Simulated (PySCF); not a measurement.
**CAM-B3LYP/cc-pVDZ run of C5H8 (spiropentane)**

Aim: the energy change on altering one bond length of C5H8 (spiropentane) at CAM-B3LYP/cc-pVDZ, from 2 runs. 

The results are computed with PySCF 2.14.0.

2 further runs of the same task are left out: 2 set aside as unsound or not needed.

### 1 Starting point

C5H8: 13 atoms, total charge 0, spin state singlet. As SMILES, `C1CC12CC2`. The coordinates come from a GFN2-xTB relaxation.

Bond lengths: C1–C2 1.514 Å, C1–C3 1.478 Å, C2–C3 1.478 Å, C3–C4 1.478 Å, C3–C5 1.478 Å, C4–C5 1.514 Å, C1–H6 1.081 Å, C1–H7 1.081 Å, C2–H8 1.081 Å, C2–H9 1.081 Å, C4–H10 1.081 Å, C4–H11 1.081 Å, C5–H12 1.081 Å, C5–H13 1.081 Å. Some angles: C1–C2–C3 59.2°, C2–C1–C3 59.2°, C1–C3–C2 61.6°, C1–C3–C4 137.6°, C1–C3–C5 137.6°, C2–C3–C4 137.5°, C2–C3–C5 137.5°, C4–C3–C5 61.6°, C3–C4–C5 59.2°, C3–C5–C4 59.2°.

### 2 A single-point energy at CAM-B3LYP/cc-pVDZ

Contents of run.py:

```python
from pyscf import gto, dft

mol = gto.M(
    atom='''
C     -1.197519     0.534320     2.467094
C     -1.931073    -1.778761     0.951572
C      0.000718     0.001002     0.000926
C      2.585164    -0.133188    -1.050102
C      0.544298     1.378158    -2.367751
H     -0.101648     0.263371     4.169189
H     -2.540264     2.067984     2.592496
H     -3.767547    -1.800985     0.058355
H     -1.329895    -3.607525     1.632478
H      3.200856    -1.877311    -1.915804
H      4.082281     0.886508    -0.107147
H     -0.212046     0.650538    -4.119830
H      0.666695     3.415888    -2.311475
''',
    verbose=4,
    charge=0,
    basis='cc-pvdz',
    max_memory=1860,
    unit='bohr',
)

ks = dft.RKS(mol)
ks.xc = 'cam-b3lyp'
ks.grids.level = 5
ks.conv_tol = 1e-10
ks.kernel()
if not ks.converged:
    ks = ks.newton().run(ks.mo_coeff, ks.mo_occ)

e_final = ks.e_tot
print('E = %.10f Eh' % e_final)
```

Launch:

```bash
$ OMP_NUM_THREADS=1 python run.py
```

Standard output:

```text
PySCF version 2.14.0

[INPUT] num. atoms = 13
[INPUT] num. electrons = 38
[INPUT] charge = 0
[INPUT] spin (= nelec alpha-beta = 2S) = 0
[INPUT] symmetry False subgroup None
[INPUT] Mole.unit = bohr
[INPUT] Symbol           X                Y                Z      unit          X                Y                Z       unit  Magmom
[INPUT]  1 C     -0.633699764444   0.282749967339   1.305529921997 AA   -1.197519000000   0.534320000000   2.467094000000 Bohr   0.0
[INPUT]  2 C     -1.021879824223  -0.941279784873   0.503550216950 AA   -1.931073000000  -1.778761000000   0.951572000000 Bohr   0.0
[INPUT]  3 C      0.000379949237   0.000530235565   0.000490018097 AA    0.000718000000   0.001002000000   0.000926000000 Bohr   0.0
[INPUT]  4 C      1.368009875291  -0.070480054368  -0.555690047542 AA    2.585164000000  -0.133188000000  -1.050102000000 Bohr   0.0
[INPUT]  5 C      0.288030097549   0.729289806647  -1.252959870333 AA    0.544298000000   1.378158000000  -2.367751000000 Bohr   0.0
[INPUT]  6 H     -0.053789805136   0.139369931217   2.206239806818 AA   -0.101648000000   0.263371000000   4.169189000000 Bohr   0.0
[INPUT]  7 H     -1.344249818520   1.094330005347   1.371889802601 AA   -2.540264000000   2.067984000000   2.592496000000 Bohr   0.0
[INPUT]  8 H     -1.993700013470  -0.953040219209   0.030880136143 AA   -3.767547000000  -1.800985000000   0.058355000000 Bohr   0.0
[INPUT]  9 H     -0.703750126916  -1.909020017824   0.863870154928 AA   -1.329895000000  -3.607525000000   1.632478000000 Bohr   0.0
[INPUT] 10 H      1.693820050637  -0.993430199009  -1.013799817389 AA    3.200856000000  -1.877311000000  -1.915804000000 Bohr   0.0
[INPUT] 11 H      2.160250073772   0.469119830898  -0.056699750618 AA    4.082281000000   0.886508000000  -0.107147000000 Bohr   0.0
[INPUT] 12 H     -0.112209910867   0.344249884437  -2.180120148865 AA   -0.212046000000   0.650538000000  -4.119830000000 Bohr   0.0
[INPUT] 13 H      0.352799800634   1.807610084655  -1.223179893611 AA    0.666695000000   3.415888000000  -2.311475000000 Bohr   0.0

nuclear repulsion = 171.024888831099
number of shells = 49
number of NR pGTOs = 186
number of NR cGTOs = 110
basis = cc-pvdz
ecp = {}

******** <class 'pyscf.dft.rks.RKS'> ********
method = RKS
initial guess = minao
damping factor = 0
level_shift factor = 0
DIIS = <class 'pyscf.scf.diis.CDIIS'>
diis_start_cycle = 1
diis_space = 8
diis_damp = 0
SCF conv_tol = 1e-10
SCF conv_tol_grad = None
SCF max_cycles = 50
direct_scf = True
direct_scf_tol = 1e-13
XC library pyscf.dft.libxc version 7.0.0
    S. Lehtola, C. Steigemann, M. J.T. Oliveira, and M. A.L. Marques.,  SoftwareX 7, 1–5 (2018)
XC functionals = cam-b3lyp
    T. Yanai, D. P. Tew, and N. C. Handy.,  Chem. Phys. Lett. 393, 51 (2004)
radial grids:
    Treutler-Ahlrichs [JCP 102, 346 (1995); DOI:10.1063/1.469408] (M4) radial grids

becke partition: Becke, JCP 88, 2547 (1988); DOI:10.1063/1.454033
pruning grids: <function nwchem_prune>
grids dens level: 5
symmetrized grids: False
atomic radii adjust function: <function treutler_atomic_radii_adjust>
small_rho_cutoff = 0
Set gradient conv threshold to 1e-05
Initial guess from minao.
tot grids = 403216
init E= -196.179615822607
  HOMO = -0.321938276075804  LUMO = 0.056240135508364  gap/eV = 10.29076
cycle= 1 E= -195.133399105502  delta_E= 1.05  |g|= 0.245  |ddm|= 3.36
  HOMO = -0.295820082098968  LUMO = 0.130676951737607  gap/eV = 11.60558
cycle= 2 E= -195.144871858115  delta_E= -0.0115  |g|= 0.173  |ddm|= 0.377
  HOMO = -0.338126175509555  LUMO = 0.120343275470163  gap/eV = 12.47559
cycle= 3 E= -195.152691446467  delta_E= -0.00782  |g|= 0.0293  |ddm|= 0.171
  HOMO = -0.334342435195687  LUMO = 0.121263010499848  gap/eV = 12.39766
cycle= 4 E= -195.152885246416  delta_E= -0.000194  |g|= 0.0138  |ddm|= 0.0325
  HOMO = -0.334265735372688  LUMO = 0.121398630866802  gap/eV = 12.39926
cycle= 5 E= -195.15292937397  delta_E= -4.41e-05  |g|= 0.00157  |ddm|= 0.011
  HOMO = -0.334232220615203  LUMO = 0.121437713480098  gap/eV = 12.39941
cycle= 6 E= -195.152929979642  delta_E= -6.06e-07  |g|= 0.000145  |ddm|= 0.00175
  HOMO = -0.33422478200215  LUMO = 0.121436155155648  gap/eV = 12.39917
cycle= 7 E= -195.152929988579  delta_E= -8.94e-09  |g|= 2.78e-05  |ddm|= 0.000341
  HOMO = -0.33422514949367  LUMO = 0.121437132383953  gap/eV = 12.39920
cycle= 8 E= -195.152929988908  delta_E= -3.29e-10  |g|= 5e-06  |ddm|= 7.04e-05
  HOMO = -0.334224826170143  LUMO = 0.12143720181204  gap/eV = 12.39920
cycle= 9 E= -195.152929988919  delta_E= -1.18e-11  |g|= 1.43e-06  |ddm|= 1.07e-05
  HOMO = -0.334224834143818  LUMO = 0.121437185128749  gap/eV = 12.39920
Extra cycle  E= -195.15292998892  delta_E= -4.55e-13  |g|= 1.2e-06  |ddm|= 2.47e-06
converged SCF energy = -195.15292998892
E = -195.1529299889 Eh
```

Wall time 76 s (1 thread of Intel Xeon at 2.70GHz, shared host); peak memory 0.59 GiB.

### 3 The distorted shape, same level

Contents of job.py:

```python
from pyscf import gto, dft

system = gto.M(
    atom='''
C     -0.147793     0.288630     1.541864
C     -0.535973    -0.935400     0.739884
C      0.486287     0.006410     0.236824
C      1.853917    -0.064600    -0.319356
C      0.773937     0.735170    -1.016626
H      0.432117     0.145250     2.442574
H     -0.858343     1.100210     1.608224
H     -1.993700    -0.953040     0.030880
H     -0.217843    -1.903140     1.100204
H      2.179727    -0.987550    -0.777466
H      2.646157     0.475000     0.179634
H      0.373697     0.350130    -1.943786
H      0.838707     1.813490    -0.986846
''',
    max_memory=1860,
    basis='cc-pvdz',
    verbose=4,
    spin=0,
)

ks = dft.RKS(system)
ks.xc = 'cam-b3lyp'
ks.conv_tol = 1e-10
ks.grids.level = 5
ks.kernel()
if not ks.converged:
    ks = ks.newton().run(ks.mo_coeff, ks.mo_occ)

energy = ks.e_tot
print('E = %.10f Eh' % energy)
```

Launch:

```bash
$ OMP_NUM_THREADS=1 python job.py
```

Standard output:

```text
PySCF version 2.14.0

[INPUT] num. atoms = 13
[INPUT] num. electrons = 38
[INPUT] charge = 0
[INPUT] spin (= nelec alpha-beta = 2S) = 0
[INPUT] symmetry False subgroup None
[INPUT] Mole.unit = angstrom
[INPUT] Symbol           X                Y                Z      unit          X                Y                Z       unit  Magmom
[INPUT]  1 C     -0.147793000000   0.288630000000   1.541864000000 AA   -0.279288293128   0.545431651333   2.913700681326 Bohr   0.0
[INPUT]  2 C     -0.535973000000  -0.935400000000   0.739884000000 AA   -1.012842180162  -1.767649816918   1.398178123948 Bohr   0.0
[INPUT]  3 C      0.486287000000   0.006410000000   0.236824000000 AA    0.918949247936   0.012113144458   0.447532499724 Bohr   0.0
[INPUT]  4 C      1.853917000000  -0.064600000000  -0.319356000000 AA    3.503395387675  -0.122076307647  -0.603495376237 Bohr   0.0
[INPUT]  5 C      0.773937000000   0.735170000000  -1.016626000000 AA    1.462528967668   1.389269954996  -1.921144711112 Bohr   0.0
[INPUT]  6 H      0.432117000000   0.145250000000   2.442574000000 AA    0.816582783769   0.274482719593   4.615795898983 Bohr   0.0
[INPUT]  7 H     -0.858343000000   1.100210000000   1.608224000000 AA   -1.622033190938   2.079095579508   3.039102906953 Bohr   0.0
[INPUT]  8 H     -1.993700000000  -0.953040000000   0.030880000000 AA   -3.767546974545  -1.800984585755   0.058354742727 Bohr   0.0
[INPUT]  9 H     -0.217843000000  -1.903140000000   1.100204000000 AA   -0.411663608154  -3.596413376705   2.079084241151 Bohr   0.0
[INPUT] 10 H      2.179727000000  -0.987550000000  -0.777466000000 AA    4.119087056320  -1.866199034314  -1.469197811161 Bohr   0.0
[INPUT] 11 H      2.646157000000   0.475000000000   0.179634000000 AA    5.000512012601   0.897619909168   0.339459062660 Bohr   0.0
[INPUT] 12 H      0.373697000000   0.350130000000  -1.943786000000 AA    0.706184983572   0.661649807994  -3.673223184764 Bohr   0.0
[INPUT] 13 H      0.838707000000   1.813490000000  -0.986846000000 AA    1.584926528756   3.426999429637  -1.864868667123 Bohr   0.0

nuclear repulsion = 169.225444927463
number of shells = 49
number of NR pGTOs = 186
number of NR cGTOs = 110
basis = cc-pvdz
ecp = {}

******** <class 'pyscf.dft.rks.RKS'> ********
method = RKS
initial guess = minao
damping factor = 0
level_shift factor = 0
DIIS = <class 'pyscf.scf.diis.CDIIS'>
diis_start_cycle = 1
diis_space = 8
diis_damp = 0
SCF conv_tol = 1e-10
SCF conv_tol_grad = None
SCF max_cycles = 50
direct_scf = True
direct_scf_tol = 1e-13
XC library pyscf.dft.libxc version 7.0.0
    S. Lehtola, C. Steigemann, M. J.T. Oliveira, and M. A.L. Marques.,  SoftwareX 7, 1–5 (2018)
XC functionals = cam-b3lyp
    T. Yanai, D. P. Tew, and N. C. Handy.,  Chem. Phys. Lett. 393, 51 (2004)
radial grids:
    Treutler-Ahlrichs [JCP 102, 346 (1995); DOI:10.1063/1.469408] (M4) radial grids

becke partition: Becke, JCP 88, 2547 (1988); DOI:10.1063/1.454033
pruning grids: <function nwchem_prune>
grids dens level: 5
symmetrized grids: False
atomic radii adjust function: <function treutler_atomic_radii_adjust>
small_rho_cutoff = 0
Set gradient conv threshold to 1e-05
Initial guess from minao.
tot grids = 403216
init E= -195.96886927125
  HOMO = -0.303914496146505  LUMO = -0.0339997008202766  gap/eV = 7.34476
cycle= 1 E= -195.058861227904  delta_E= 0.91  |g|= 0.238  |ddm|= 3.32
  HOMO = -0.299913663072124  LUMO = 0.0469042132024371  gap/eV = 9.43740
cycle= 2 E= -195.069882935129  delta_E= -0.011  |g|= 0.178  |ddm|= 0.382
  HOMO = -0.336577761136962  LUMO = 0.0404064748020003  gap/eV = 10.25826
cycle= 3 E= -195.078458830659  delta_E= -0.00858  |g|= 0.0333  |ddm|= 0.185
  HOMO = -0.332144467638154  LUMO = 0.0442049001054601  gap/eV = 10.24099
cycle= 4 E= -195.078728155958  delta_E= -0.000269  |g|= 0.0149  |ddm|= 0.0364
  HOMO = -0.332811207578875  LUMO = 0.0437370138020889  gap/eV = 10.24640
cycle= 5 E= -195.078780536365  delta_E= -5.24e-05  |g|= 0.00202  |ddm|= 0.0124
  HOMO = -0.332718291335221  LUMO = 0.0438577657541774  gap/eV = 10.24716
cycle= 6 E= -195.078781646988  delta_E= -1.11e-06  |g|= 0.000587  |ddm|= 0.00241
  HOMO = -0.332737731700254  LUMO = 0.0438023233883982  gap/eV = 10.24618
cycle= 7 E= -195.078781735721  delta_E= -8.87e-08  |g|= 0.000236  |ddm|= 0.000724
  HOMO = -0.332731691966085  LUMO = 0.0438340961874464  gap/eV = 10.24688
cycle= 8 E= -195.078781752545  delta_E= -1.68e-08  |g|= 2.94e-05  |ddm|= 0.00026
  HOMO = -0.332731479687121  LUMO = 0.0438372910483071  gap/eV = 10.24696
cycle= 9 E= -195.078781752981  delta_E= -4.37e-10  |g|= 7.23e-06  |ddm|= 6.69e-05
  HOMO = -0.332731604358072  LUMO = 0.0438369410084296  gap/eV = 10.24695
cycle= 10 E= -195.078781753007  delta_E= -2.63e-11  |g|= 2.62e-06  |ddm|= 1.5e-05
  HOMO = -0.332731614141429  LUMO = 0.0438371764595407  gap/eV = 10.24696
Extra cycle  E= -195.078781753009  delta_E= -1.48e-12  |g|= 2.28e-06  |ddm|= 5.63e-06
converged SCF energy = -195.078781753009
E = -195.0787817530 Eh
```

Run time: 74 s. Hardware: 1 thread of Intel Xeon at 2.70GHz, shared host; peak memory 0.59 GiB.

### 4 Summary of results

Level: CAM-B3LYP/cc-pVDZ.

```
                                                         quantity          value
                                        first shape: total energy  -195.15293 Eh
                                       first shape: dipole moment         0.00 D
                                         first shape: HOMO energy       -9.09 eV
                                         first shape: LUMO energy        3.30 eV
                                       first shape: HOMO–LUMO gap       12.40 eV
                                    distorted shape: total energy  -195.07878 Eh
                                   distorted shape: dipole moment         0.67 D
                                     distorted shape: HOMO energy       -9.05 eV
                                     distorted shape: LUMO energy        1.19 eV
                                   distorted shape: HOMO–LUMO gap       10.25 eV
energy change with the C2–H8 bond stretched from 1.081 to 1.621 Å       2.018 eV
```

With the C2–H8 bond stretched from 1.081 to 1.621 Å the energy rises by 2.02 eV (47 kcal/mol). The first shape isn't relaxed at this level, so the change isn't measured from a minimum. Mulliken charges (distorted shape) run from -0.12 on C3 to +0.03 on H9.
